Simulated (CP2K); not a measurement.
# C2H3FO (acetyl fluoride): PBE/aug-cc-pVDZ

What is the energy change on altering one bond length of C2H3FO (acetyl fluoride) at PBE/aug-cc-pVDZ? 

Program for the calculation: CP2K 2026.2.

**What was measured.**

From NIST CCCBDB, for the gas: dipole moment 2.96 D.

How close the calculation comes is told below.

## (1) Starting point

C2H3FO: 7 atoms, total charge 0, spin state singlet. SMILES: `CC(=O)F`. The coordinates come from a PBE0-D4/def2-TZVP relaxation.

Bond lengths: C1–C2 1.488 Å, C2–O3 1.179 Å, C2–F4 1.351 Å, C1–H5 1.087 Å, C1–H6 1.092 Å, C1–H7 1.092 Å. Angles: C1–C2–O3 129.2°, C1–C2–F4 110.5°, O3–C2–F4 120.2°, C2–C1–H5 109.9°, C2–C1–H6 109.4°, C2–C1–H7 109.4°, H5–C1–H6 110.4°, H5–C1–H7 110.4°, H6–C1–H7 107.3°.

## (2) The energy at PBE/aug-cc-pVDZ

calc.inp reads:

```
&GLOBAL
 PROJECT calc
 RUN_TYPE ENERGY
 PRINT_LEVEL MEDIUM
&END GLOBAL

&FORCE_EVAL
 METHOD QS
 &DFT
  BASIS_SET_FILE_NAME ./aug_cc_pvdz.basis
  POTENTIAL_FILE_NAME POTENTIAL
  # Quickstep
  &QS
   METHOD GAPW
   EPS_DEFAULT 1.0E-10
  &END QS
  # plane-wave cutoff in Ry
  &MGRID
   CUTOFF 280
   REL_CUTOFF 50
   NGRIDS 4
  &END MGRID
  &POISSON
   PERIODIC NONE
   POISSON_SOLVER MULTIPOLE
  &END POISSON
  &SCF
   SCF_GUESS ATOMIC
   EPS_SCF 1.0E-06
   MAX_SCF 50
   &OT
    MINIMIZER CG
    PRECONDITIONER FULL_SINGLE_INVERSE
   &END OT
   &OUTER_SCF
    EPS_SCF 1.0E-06
    MAX_SCF 10
   &END OUTER_SCF
  &END SCF
  # functional
  &XC
   &XC_FUNCTIONAL
    &GGA_X_PBE
    &END GGA_X_PBE
    &GGA_C_PBE
    &END GGA_C_PBE
   &END XC_FUNCTIONAL
  &END XC
  # extra output
  &PRINT
   &MOMENTS
    PERIODIC F
    REFERENCE COM
    MAX_MOMENT 1
   &END MOMENTS
   &MO_CUBES
    NLUMO 1
    NHOMO -1
    WRITE_CUBE F
   &END MO_CUBES
   &LOWDIN ON
   &END LOWDIN
   &HIRSHFELD OFF
   &END HIRSHFELD
   &MO_MOLDEN ON
    NDIGITS 8
    NLUMO 1
   &END MO_MOLDEN
  &END PRINT
 &END DFT
 &SUBSYS
  # vacuum box
  &CELL
   ABC 11.6 10.3 11.8
   PERIODIC NONE
  &END CELL
  &COORD
   C      0.485310     0.015050     0.443640
   C     -0.694890    -0.034350    -0.460580
   O     -1.835410    -0.165690    -0.191770
   F     -0.310690     0.097630    -1.749400
   H      0.165320    -0.091900     1.476660
   H      1.180650    -0.783140     0.176830
   H      1.009710     0.962410     0.304610
  &END COORD
  &TOPOLOGY
   &CENTER_COORDINATES
   &END CENTER_COORDINATES
  &END TOPOLOGY
  &KIND C
   BASIS_SET aug-cc-pVDZ
   POTENTIAL ALL
   LEBEDEV_GRID 194
   RADIAL_GRID 100
  &END KIND
  &KIND O
   BASIS_SET aug-cc-pVDZ
   POTENTIAL ALL
   LEBEDEV_GRID 194
   RADIAL_GRID 100
  &END KIND
  &KIND F
   BASIS_SET aug-cc-pVDZ
   POTENTIAL ALL
   LEBEDEV_GRID 194
   RADIAL_GRID 100
  &END KIND
  &KIND H
   BASIS_SET aug-cc-pVDZ
   POTENTIAL ALL
   LEBEDEV_GRID 194
   RADIAL_GRID 100
  &END KIND
 &END SUBSYS
&END FORCE_EVAL
```

On the command line:

```
$ OMP_NUM_THREADS=1 cp2k.psmp calc.inp > calc.out
```

Standard output:

```text
CP2K| version string:                                       CP2K version 2026.2
 CP2K| Input file name                                                  calc.inp

 GLOBAL| Basis set file name                                 ./aug_cc_pvdz.basis
 GLOBAL| Potential file name                                           POTENTIAL
 GLOBAL| Coordinate file name                                      __STD_INPUT__
 GLOBAL| Method name                                                        CP2K
 GLOBAL| Project name                                                       calc
 GLOBAL| Run type                                                         ENERGY
 GLOBAL| FFT library                                                       FFTW3
 GLOBAL| Diagonalization library                                       ScaLAPACK
 GLOBAL| Global print level                                               MEDIUM
 GLOBAL| Total number of message passing processes                             1
 GLOBAL| Number of threads for this process                                    1
 GLOBAL| CPU model name                                                  UNKNOWN

 CELL| Volume [angstrom^3]:                                          1409.864000
 CELL| Vector a [angstrom]:      11.600     0.000     0.000   |a| =    11.600000
 CELL| Vector b [angstrom]:       0.000    10.300     0.000   |b| =    10.300000
 CELL| Vector c [angstrom]:       0.000     0.000    11.800   |c| =    11.800000
 CELL| Angle (b,c), alpha [degree]:                                    90.000000
 CELL| Angle (a,c), beta  [degree]:                                    90.000000
 CELL| Angle (a,b), gamma [degree]:                                    90.000000
 CELL| Numerically orthorhombic:                                             YES
 CELL| Periodicity                                                          NONE

 GENERATE|  Preliminary Number of Bonds generated:                             0
 GENERATE|  Achieved consistency in connectivity generation.

 PW_GRID| Information for grid number                                          1
 PW_GRID| Cutoff [a.u.]                                                     22.9
 PW_GRID| spherical cutoff:                                                   NO
 PW_GRID|   Bounds   1              0      49                Points:          50
 PW_GRID|   Bounds   2              0      49                Points:          50
 PW_GRID|   Bounds   3              0      49                Points:          50
 PW_GRID| Volume element (a.u.^3)  0.7611E-01     Volume (a.u.^3)      9514.2340
 PW_GRID| Grid span                                                    HALFSPACE

 DFT| Spin restricted Kohn-Sham (RKS) calculation                            RKS
 DFT| Multiplicity                                                             1
 DFT| Number of spin states                                                    1
 DFT| Charge                                                                   0
 DFT| Self-interaction correction (SIC)                                       NO
 DFT| Cutoffs: density                                              1.000000E-10
 DFT|          gradient                                             1.000000E-10
 DFT|          tau                                                  1.000000E-10
 DFT|          cutoff_smoothing_range                               0.000000E+00
 DFT| XC density smoothing                                                  NONE
 DFT| XC derivatives                                                          PW

 FUNCTIONAL| GGA_X_PBE:
 FUNCTIONAL| {scale=1.000, spin-unpolarized}
 FUNCTIONAL| GGA_C_PBE:
 FUNCTIONAL| {scale=1.000, spin-unpolarized}

 QS| Method:                                                                GAPW
 QS| Density plane wave grid type                        NON-SPHERICAL FULLSPACE
 QS| Number of grid levels:                                                    4
 QS| Density cutoff [a.u.]:                                                140.0
 QS| Multi grid cutoff [a.u.]: 1) grid level                               140.0
 QS|                           2) grid level                                46.7
 QS|                           3) grid level                                15.6
 QS|                           4) grid level                                 5.2
 QS| Grid level progression factor:                                          3.0
 QS| Relative density cutoff [a.u.]:                                        25.0
 QS| Interaction thresholds: eps_pgf_orb:                                1.0E-05
 QS|                         eps_filter_matrix:                          0.0E+00
 QS|                         eps_core_charge:                            1.0E-12
 QS|                         eps_rho_gspace:                             1.0E-10
 QS|                         eps_rho_rspace:                             1.0E-10
 QS|                         eps_gvg_rspace:                             1.0E-05
 QS|                         eps_ppl:                                    1.0E-02
 QS|                         eps_ppnl:                                   1.0E-07
 QS| GAPW|      One center basis from orbital basis primitives
 QS| GAPW|                   eps_fit:                                    1.0E-04
 QS| GAPW|                   eps_iso:                                    1.0E-12
 QS| GAPW|                   eps_svd:                                    1.0E-08
 QS| GAPW|                   eps_cpc:                                    1.0E-10
 QS| GAPW|   atom-r-grid: quadrature:                                     GC_LOG
 QS| GAPW|      atom-s-grid:  max l :                                          4
[... 226 lines left out ...]
  Step     Update method      Time    Convergence         Total energy    Change
[... 7 lines left out ...]
  Decoupling Energy:                                               0.0009129790
[... 7 lines left out ...]
  Decoupling Energy:                                               0.0002653295
[... 7 lines left out ...]
  Decoupling Energy:                                               0.0000485055
[... 7 lines left out ...]
  Decoupling Energy:                                               0.0001237186
[... 7 lines left out ...]
  Decoupling Energy:                                               0.0002073900
[... 7 lines left out ...]
  Decoupling Energy:                                               0.0002575099
[... 7 lines left out ...]
  Decoupling Energy:                                               0.0002562103
[... 7 lines left out ...]
  Decoupling Energy:                                               0.0002488038
[... 7 lines left out ...]
  Decoupling Energy:                                               0.0002153587
[... 7 lines left out ...]
  Decoupling Energy:                                               0.0002206291
[... 7 lines left out ...]
  Decoupling Energy:                                               0.0002105188
[... 7 lines left out ...]
  Decoupling Energy:                                               0.0002067774
[... 7 lines left out ...]
  Decoupling Energy:                                               0.0001968118
[... 7 lines left out ...]
  Decoupling Energy:                                               0.0001941556
[... 7 lines left out ...]
  Decoupling Energy:                                               0.0001965861
[... 7 lines left out ...]
  Decoupling Energy:                                               0.0001992667
[... 7 lines left out ...]
  Decoupling Energy:                                               0.0001993971
[... 7 lines left out ...]
  Decoupling Energy:                                               0.0001997637
[... 7 lines left out ...]
  Decoupling Energy:                                               0.0002000770
[... 7 lines left out ...]
  Decoupling Energy:                                               0.0002004360
[... 7 lines left out ...]
  Decoupling Energy:                                               0.0002003727
[... 7 lines left out ...]
  Decoupling Energy:                                               0.0001997835
[... 7 lines left out ...]
  Decoupling Energy:                                               0.0001998156
[... 7 lines left out ...]
  Decoupling Energy:                                               0.0001996736
[... 19 lines left out ...]
  Core Hamiltonian energy:                                    -24.32419272452825
[... 8 lines left out ...]
  outer SCF iter =    1 RMS gradient =   0.70E-04 energy =       -252.8598181973
[... 17 lines left out ...]
  Decoupling Energy:                                               0.0001997322
[... 7 lines left out ...]
  Decoupling Energy:                                               0.0001999677
[... 7 lines left out ...]
  Decoupling Energy:                                               0.0002000241
[... 7 lines left out ...]
  Decoupling Energy:                                               0.0001999698
[... 7 lines left out ...]
  Decoupling Energy:                                               0.0001998856
[... 7 lines left out ...]
  Decoupling Energy:                                               0.0001998429
[... 7 lines left out ...]
  Decoupling Energy:                                               0.0001998297
[... 7 lines left out ...]
  Decoupling Energy:                                               0.0001998345
[... 7 lines left out ...]
  Decoupling Energy:                                               0.0001998423
[... 7 lines left out ...]
  Decoupling Energy:                                               0.0001998475
[... 7 lines left out ...]
  Decoupling Energy:                                               0.0001998490
[... 7 lines left out ...]
  Decoupling Energy:                                               0.0001998483
[... 7 lines left out ...]
  Decoupling Energy:                                               0.0001998472
[... 7 lines left out ...]
  Decoupling Energy:                                               0.0001998462
[... 2 lines left out ...]
  *** SCF run converged in    28 steps ***

  Electronic density on regular grids:        -23.3396715757        8.6603284243
  Core density on regular grids:               32.0000000000        0.0000000000
  Hard and soft densities (Lebedev):         -141.4092868865     -132.7489592819
  Total Rho_soft + Rho1_hard - Rho1_soft      -31.9999991803
  Total charge density (r-space):               0.0000008197
  Total Rho_soft + Rho0_soft (g-space):         0.0000007411

  Overlap energy of the core charge distribution:               0.00000689846408
  Self energy of the core charge distribution:               -239.93042502737731
  Core Hamiltonian energy:                                    -24.32138565023408
  Hartree energy:                                              66.12511137608487
  Exchange-correlation energy:                                -11.85527642201067

  GAPW| Exc from hard and soft atomic rho1:                   -18.85596062211510
  GAPW| local Eh = 1 center integrals:                        -24.02189165072974

  Total energy:                                              -252.85982109791797

  outer SCF iter =    2 RMS gradient =   0.90E-06 energy =       -252.8598210979
  outer SCF loop converged in   2 iterations or  154 steps

  Using OT eigensolver for additional unoccupied orbitals spin            1
  Lowest Eigenvalues of the unoccupied subspace spin            1
 -----------------------------------------------------
 OT| Eigensolver reached convergence in 55 iterations
      -0.06061555

 MO_MOLDEN| Writing      1 unoccupied orbitals to molden file

 !-----------------------------------------------------------------------------!
                     Mulliken Population Analysis

 #  Atom  Element  Kind  Atomic population                           Net charge
       1     C        1          5.471094                              0.528906
       2     C        1          5.360648                              0.639352
       3     O        2          8.379475                             -0.379475
       4     F        3          9.403489                             -0.403489
       5     H        4          1.164755                             -0.164755
       6     H        4          1.110241                             -0.110241
       7     H        4          1.110297                             -0.110297
 # Total charge                             32.000000                  0.000000

 !-----------------------------------------------------------------------------!

 LOWDIN POPULATION ANALYSIS

 #  Atom  Element  Kind  Atomic population                           Net charge
       1     C        1          6.198767                             -0.198767
       2     C        1          5.958191                              0.041809
       3     O        2          8.133921                             -0.133921
       4     F        3          9.068679                             -0.068679
       5     H        4          0.882070                              0.117930
       6     H        4          0.879181                              0.120819
       7     H        4          0.879192                              0.120808
 # Total charge                             32.000000                  0.000000

 ELECTRIC/MAGNETIC MOMENTS
  Reference Point [Bohr]             10.50051393      9.53407715     10.35524390
  Charges
    Electronic=    -32.00000000    Core=    32.00000000    Total=     0.00000000
  Dipoles are based on the traditional operator.
  Dipole moment [Debye]
    X=  0.2565203E+01 Y=  0.1573972E+00 Z=  0.1295467E+01  Total=      2.8780683

  Eigenvalues of the occupied subspace spin            1
 ---------------------------------------------
     -24.31193357    -18.79235707    -10.05839876     -9.92878848
      -1.15524805     -0.99784617     -0.71297756     -0.55916463
      -0.47024260     -0.46235234     -0.44362791     -0.39106551
      -0.38400630     -0.34686963     -0.33704023     -0.26832007
 Fermi Energy [eV] :   -7.301360

  Using OT eigensolver for additional unoccupied orbitals spin            1
  Lowest Eigenvalues of the unoccupied subspace spin            1
 -----------------------------------------------------
 OT| Eigensolver reached convergence in 55 iterations
      -0.06061555

 HOMO - LUMO gap [eV] :    5.651927

 ENERGY| Total FORCE_EVAL ( QS ) energy [hartree]           -252.859821097917973

 MEMORY| Estimated peak process memory [MiB]                                 735

 -------------------------------------------------------------------------------
 ----                             MULTIGRID INFO                            ----
 -------------------------------------------------------------------------------
 count for grid        1:          57657          cutoff [a.u.]          140.00
 count for grid        2:           6198          cutoff [a.u.]           46.67
 count for grid        3:           3216          cutoff [a.u.]           15.56
 count for grid        4:            705          cutoff [a.u.]            5.19
 total gridlevel count  :          67776

 -------------------------------------------------------------------------------
 -                                                                             -
 -                                T I M I N G                                  -
 -                                                                             -
 -------------------------------------------------------------------------------
 SUBROUTINE                       CALLS  ASD         SELF TIME        TOTAL TIME
                                MAXIMUM       AVERAGE  MAXIMUM  AVERAGE  MAXIMUM
 CP2K                                 1  1.0    0.022    0.022  137.464  137.464
 qs_energies                          1  2.0    0.000    0.000  137.118  137.118
 scf_env_do_scf                       1  3.0    0.000    0.000  136.567  136.567
 scf_env_do_scf_inner_loop          154  4.0    0.010    0.010  134.459  134.459
 qs_ks_update_qs_env                156  5.0    0.001    0.001  118.447  118.447
 rebuild_ks_matrix                  154  6.0    0.000    0.000  118.438  118.438
 qs_ks_build_kohn_sham_matrix       154  7.0    0.019    0.019  118.438  118.438
 qs_vxc_create                      154  8.0    0.002    0.002   72.241   72.241
 xc_rho_set_and_dset_create         154 10.0    0.551    0.551   58.328   58.328
 xc_functional_eval                4620 10.1    0.017    0.017   51.881   51.881
 libxc_lda_eval                    4620 11.1   51.837   51.837   51.864   51.864
 xc_vxc_pw_create                    78  9.0    0.547    0.547   47.646   47.646
 fft_wrap_pw1pw2                   2093 10.1    0.028    0.028   47.253   47.253
 fft_wrap_pw1pw2_140               1394 11.6    0.329    0.329   45.615   45.615
 fft3d_s                           2094 12.1   28.514   28.514   28.526   28.526
 -------------------------------------------------------------------------------

 -------------------------------------------------------------------------------
```

Run time: 2.3 min. Hardware: 1 thread of Arm Neoverse V2, shared host; peak memory 0.72 GiB.

(Continued in part 2 of 2.)
